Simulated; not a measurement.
How hard is it to compress?

Bulk modulus and its pressure derivative give the pressure that a small compression needs; a soft, simple solid makes a sensitive pressure gauge, a stiff one a good anvil or seat.

The yardstick is MgO (rock salt). Hydrostatic compression by 3 % of the volume (V₀/V = 1.0309), no change of phase.

Computed with a plane-wave PAW program. B₀, B₀′: r²SCAN, Birch–Murnaghan fit of energy against volume; volume per atom: r²SCAN, relaxed cell.

Definitions used: linear estimate = B₀ × compression; P = (B₀/B₀′)[(V₀/V)^B₀′ − 1]; modulus under load = B₀ + B₀′P; relative pressure = P/P_ref.

```csv
crystal,B₀ (GPa),B₀′,V (Å³/atom),measured B₀ (GPa),linear estimate (GPa),Murnaghan pressure (GPa),modulus there (GPa),pressure (relative)
CuGaSe2 (chalcopyrite),69.7,4.8,21.82,–,2.1,2.284,80.7,0.42
ZnSnP2 (chalcopyrite),73.5,4.5,22.60,–,2.2,2.397,84.3,0.44
BiVO4 (I4₁/a),138,4.7,12.70,–,4.1,4.515,159,0.83
MgB2 (P6/mmm),149,3.5,9.55,–,4.5,4.785,166,0.88
MgSe (rock salt),66.2,4.1,20.48,–,2.0,2.146,75.0,0.40
"MgO (P6₃/mmc, hP4)",137,4.1,11.00,–,4.1,4.440,155,0.82
KMgF3 (cubic perovskite),78.0,4.5,12.62,75.1,2.3,2.544,89.4,0.47
MgS (rock salt),79.8,4.0,17.61,81,2.4,2.582,90.1,0.48
CdGeAs2 (chalcopyrite),61.1,4.6,25.26,69.9,1.8,1.996,70.3,0.37
ZnSiP2 (chalcopyrite),93.5,4.4,18.91,–,2.8,3.045,107,0.56
Mg3Sb2 (P-3m1),45.9,4.2,26.18,–,1.4,1.490,52.2,0.28
"MgO (rock salt), reference",167,4.1,9.29,170,5.0,5.413,189,1.00
"Cu2ZnSnS4 (I-42m, tI16)",77.4,4.8,19.81,–,2.3,2.536,89.6,0.47
hcp Mg,39.6,3.9,22.55,–,1.2,1.280,44.6,0.24
```

Runs started from generated or typed cells of the structure named: CuGaSe2; ZnSnP2; BiVO4; MgSe; MgS; CdGeAs2; ZnSiP2; Mg3Sb2; MgO (rock salt); hcp Mg. No claim is made that these are known or stable phases: MgO (P6₃/mmc, hP4); Cu2ZnSnS4 (I-42m, tI16). Over 15 meV/atom above the lowest phase of their formula at hand: MgO (P6₃/mmc, hP4) (62 meV/atom, r²SCAN). Run without spin polarisation: BiVO4. Spin–orbit coupling is left out unless named.

For Mg3Sb2, step by step:

- linear estimate: 45.9 × 3/100 = 1.4 GPa
- P = (45.9/4.2) × (1.0309^4.2 − 1) = 1.490 GPa
- modulus there: 45.9 + 4.2 × 1.490 = 52.2 GPa
- relative pressure: 1.490/5.413 = 0.28

Ranking by relative pressure, highest first: MgO (rock salt) (1.00 ± 0.070), MgB2 (0.88 ± 0.062) ≈ BiVO4 (0.83 ± 0.059) ≈ MgO (P6₃/mmc, hP4) (0.82 ± 0.058), ZnSiP2 (0.56 ± 0.040), MgS (0.48 ± 0.034) ≈ KMgF3 (0.47 ± 0.033) ≈ Cu2ZnSnS4 (I-42m, tI16) (0.47 ± 0.033) ≈ ZnSnP2 (0.44 ± 0.031) ≈ CuGaSe2 (0.42 ± 0.030) ≈ MgSe (0.40 ± 0.028) ≈ CdGeAs2 (0.37 ± 0.026), Mg3Sb2 (0.28 ± 0.019), hcp Mg (0.24 ± 0.017). The ± follows from allowances picked for this note (B₀ 7 %, the scatter of the misses shown about their mean, B₀′ 0.4), carried to first order and added in quadrature, each row's own inputs moving alone; ≈ joins neighbours closer than their two ± added in quadrature.

B₀ falls with volume per atom in these rows (rank correlation −0.91 over 14 rows). The usual reason: a modulus is an energy per volume, so compact lattices are stiff.

B₀, computed minus measured: KMgF3 +4 %, MgS −1 %, CdGeAs2 −13 %, MgO (rock salt) −2 %. With the measured B₀ in place of the computed one, relative pressure becomes MgO (rock salt) 1.00, MgS 0.48, KMgF3 0.44, CdGeAs2 0.41, the same order as before. The measured values are not all on one basis (see the sources).

B₀′ is the least certain number of such a fit, often by half a unit. Where several phases of a formula are at hand, those over 0.1 eV/atom above the lowest were not drawn (by r²SCAN where it compared them, else by the largest value; a layered or molecular lowest phase counts only with a dispersion term); other phases could lie lower still. Rows were sampled with a lean to familiar crystals, related or not, whatever their agreement with measurement; tables with many equal figures were not kept. Limits of the draw: no layered crystals, B₀′ of 2 to 8; no unfamiliar magnets, and cubic perovskites only if shown or known to be stable. As a rule kept out of such tables: 4f compounds, open-shell compounds run without a Hubbard term, cells found unstable in the tests at hand, cells close to a higher symmetry, and runs set to a pressure or over 12 % in volume from the crystal's fullest run. A dash marks a value that is not given here.

A measured value of the kinds listed is shown where the reference table holds a checked lead value of that kind for the structure, not marked there as doubtful, approximate or recalled, whatever its agreement with ours; values from the Materials Project, the COD, web pages and sources after 2024 are not used, and direct gaps only where our runs find the gap direct. Sources of the measured entries: KMgF3 B₀ (room temperature), as given in Vaitheeswaran et al. 2007, arXiv:cond-mat/0703621. MgS B₀ (static lattice; corrected for zero-point motion), as given in Goldzak et al. 2022, arXiv:2208.04865. CdGeAs2 B₀ (temperature not stated), as given in Toher et al. 2017, arXiv:1611.05714. MgO (rock salt) B₀ (static lattice; 0 K value with the zero-point phonon effect removed), as given in Mejia-Rodriguez et al. 2018, arXiv:1807.09216. Differences from them hold thermal and zero-point effects unless the basis says static lattice.
